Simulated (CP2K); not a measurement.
# C2H2O (SMILES C=C=O): PM3

What is the vertical ionisation energy of C2H2O at PM3? 

Program for the calculation: CP2K 2026.2.

1 further run of the same task is left out (set aside as unsound or not needed).

**What was measured.**

From NIST CCCBDB, for the gas: dipole moment 1.42 D.

How close the calculation comes is told below.

### 1 The structure to begin with

The species is C2H2O (5 atoms), meant as a singlet with charge 0. As SMILES, `C=C=O`. Geometry: relaxed at PBE0-D4/def2-TZVP.

Bond lengths: C1–C2 1.307 Å, C2–O3 1.156 Å, C1–H4 1.080 Å, C1–H5 1.080 Å. Angles: C1–C2–O3 180.0°, C2–C1–H4 119.5°, C2–C1–H5 119.5°, H4–C1–H5 121.1°.

### 2 A single-point energy at PM3

File job.inp:

```
&GLOBAL
  PROJECT_NAME job
  RUN_TYPE ENERGY
  PRINT_LEVEL MEDIUM
&END GLOBAL

&FORCE_EVAL
  METHOD QS
  &DFT
    &QS
      METHOD PM3
      EPS_DEFAULT 1.0E-10
      &SE
        &COULOMB
          CUTOFF [angstrom] 50
          RC_RANGE [angstrom] 0
        &END COULOMB
        &EXCHANGE
          CUTOFF [angstrom] 50
          RC_RANGE [angstrom] 0
        &END EXCHANGE
      &END SE
    &END QS
    &POISSON
      PERIODIC NONE
      POISSON_SOLVER ANALYTIC
    &END POISSON
    &SCF
      SCF_GUESS ATOMIC
      EPS_SCF 1.0E-06
      MAX_SCF 40
      &OT
        MINIMIZER DIIS
        PRECONDITIONER FULL_SINGLE_INVERSE
      &END OT
      &OUTER_SCF
        EPS_SCF 1.0E-06
        MAX_SCF 5
      &END OUTER_SCF
    &END SCF
    &PRINT
      &MOMENTS
        PERIODIC F
        REFERENCE COM
        MAX_MOMENT 1
      &END MOMENTS
      &MO_CUBES
        NLUMO 3
        NHOMO -1
        WRITE_CUBE F
      &END MO_CUBES
      &HIRSHFELD OFF
      &END HIRSHFELD
    &END PRINT
  &END DFT
  &SUBSYS
    &CELL
      ABC 18.5 18.4 17.7
      PERIODIC NONE
    &END CELL
    &COORD
      C     -0.361800     0.279000    -0.270700
      C      0.535300    -0.429800     0.362500
      O      1.329000    -1.057000     0.922700
      H     -1.204100    -0.217300    -0.729100
      H     -0.248500     1.351400    -0.326800
    &END COORD
    &TOPOLOGY
      &CENTER_COORDINATES
      &END CENTER_COORDINATES
    &END TOPOLOGY
  &END SUBSYS
&END FORCE_EVAL
```

Run with:

```sh
$ OMP_NUM_THREADS=1 cp2k.psmp job.inp > job.out
```

Log:

```text
CP2K| version string:                                       CP2K version 2026.2
[...]
 GLOBAL| Method name                                                        CP2K
[...]
 GLOBAL| Run type                                                         ENERGY
[...]
                             - Atoms:                                          5
[...]
                             - Spherical basis functions:                     14
[...]
 Number of electrons:                                                         16
[...]
     1 OT DIIS     0.80E-01    0.0     0.45200361       -17.5402929572 -1.75E+01
[...]
    17 OT DIIS     0.80E-01    0.0     0.00000065       -20.5884005653 -3.78E-11
  *** SCF run converged in    17 steps ***
  Core-core repulsion energy [eV]:                            685.00611836061364
  Core Hamiltonian energy [eV]:                              -888.79310337761933
  Two-electron integral energy [eV]:                         -712.90377151413429
  Electronic energy [eV]:                                   -1245.24498913468665
  Total energy [eV]:                                         -560.23887077407278
  Atomic reference energy [eV]:                               559.87110011258676
  Heat of formation [kcal/mol]:                                -8.48099360231635
[...]
 SE_DIPOLE| Moment [Debye]          0.58079612      -0.45905373       0.40983353
 SE_DIPOLE| Derivative [a.u.]       0.00000000       0.00000000       0.00000000
 *** WARNING in qs_scf_post_se.F:140 :: Printing of MO cube files not ***
 *** implemented for Semi-Empirical method.                           ***
 ENERGY| Total FORCE_EVAL ( QS ) energy [hartree]            -20.588400565268905
[...]
```

It took 0.48 s on 1 thread of Arm Neoverse V2, shared host.

### 3 The doublet cation, same level

File mol.inp:

```
&GLOBAL
   PROJECT_NAME mol
   RUN_TYPE ENERGY
   PRINT_LEVEL MEDIUM
&END GLOBAL

&FORCE_EVAL
   METHOD QUICKSTEP
   &DFT
      CHARGE 1
      MULTIPLICITY 2
      UNRESTRICTED_KOHN_SHAM T
      &QS
         METHOD PM3
         EPS_DEFAULT 1.0E-10
         &SE
            &COULOMB
               CUTOFF [angstrom] 50
               RC_RANGE [angstrom] 0
            &END COULOMB
            &EXCHANGE
               CUTOFF [angstrom] 50
               RC_RANGE [angstrom] 0
            &END EXCHANGE
         &END SE
      &END QS
      &POISSON
         PERIODIC NONE
         POISSON_SOLVER ANALYTIC
      &END POISSON
      &SCF
         SCF_GUESS ATOMIC
         EPS_SCF 1.0E-06
         MAX_SCF 40
         &OT ON
            MINIMIZER DIIS
            PRECONDITIONER FULL_SINGLE_INVERSE
         &END OT
         &OUTER_SCF
            EPS_SCF 1.0E-06
            MAX_SCF 5
         &END OUTER_SCF
      &END SCF
      &PRINT
         &MOMENTS
            PERIODIC F
            REFERENCE COM
            MAX_MOMENT 1
         &END MOMENTS
         &MO_CUBES
            NLUMO 3
            NHOMO -1
            WRITE_CUBE F
         &END MO_CUBES
         &HIRSHFELD OFF
         &END HIRSHFELD
      &END PRINT
   &END DFT
   &SUBSYS
      &CELL
         ABC [angstrom] 18.5 18.4 17.7
         PERIODIC NONE
      &END CELL
      &COORD
         C     -0.361800     0.279000    -0.270700
         C      0.535300    -0.429800     0.362500
         O      1.329000    -1.057000     0.922700
         H     -1.204100    -0.217300    -0.729100
         H     -0.248500     1.351400    -0.326800
      &END COORD
      &TOPOLOGY
         &CENTER_COORDINATES
         &END CENTER_COORDINATES
      &END TOPOLOGY
   &END SUBSYS
&END FORCE_EVAL
```

Run with:

```sh
$ OMP_NUM_THREADS=1 cp2k.psmp -i mol.inp > mol.out 2>&1
```

Log:

```text
CP2K| version string:                                       CP2K version 2026.2
[...]
 GLOBAL| Method name                                                        CP2K
[...]
 GLOBAL| Run type                                                         ENERGY
[...]
                             - Atoms:                                          5
[...]
                             - Spherical basis functions:                     14
[...]
 Number of electrons:                                                          8
[...]
     1 OT DIIS     0.80E-01    0.0     0.23488255       -17.0861910842 -1.71E+01
[...]
    20 OT DIIS     0.80E-01    0.0     0.00000047       -20.2511770901 -1.76E-10
  *** SCF run converged in    20 steps ***
  Core-core repulsion energy [eV]:                            685.00611836061364
  Core Hamiltonian energy [eV]:                              -843.06164715204966
  Two-electron integral energy [eV]:                         -786.01404910720839
  Electronic energy [eV]:                                   -1236.06867170565397
  Total energy [eV]:                                         -551.06255334504010
  Atomic reference energy [eV]:                               559.87110011258676
  Heat of formation [kcal/mol]:                               203.12993015647413
[...]
 SE_DIPOLE| Moment [Debye]          1.78896582      -1.41371728       1.26263120
 SE_DIPOLE| Derivative [a.u.]       0.00000000       0.00000000       0.00000000
 *** WARNING in qs_scf_post_se.F:140 :: Printing of MO cube files not ***
 *** implemented for Semi-Empirical method.                           ***
 ENERGY| Total FORCE_EVAL ( QS ) energy [hartree]            -20.251177090071714
[...]
```

Run time: 0.82 s. Hardware: 1 thread of Arm Neoverse V2, shared host.

### 4 Results

Level: PM3.

```
                                          quantity           value
                       singlet C2H2O: total energy    -20.58840 Eh
                      singlet C2H2O: dipole moment          0.85 D
                  singlet C2H2O: heat of formation   -8.5 kcal/mol
                      doublet cation: total energy    -20.25118 Eh
                 doublet cation: heat of formation  203.1 kcal/mol
vertical ionisation energy (to the doublet cation)        9.176 eV
```

**Reading.** The vertical ionisation energy comes to 9.18 eV (885 kJ/mol). The measured dipole moment is 1.42 D (NIST CCCBDB); the computed value is 0.57 D (40 %) too low.
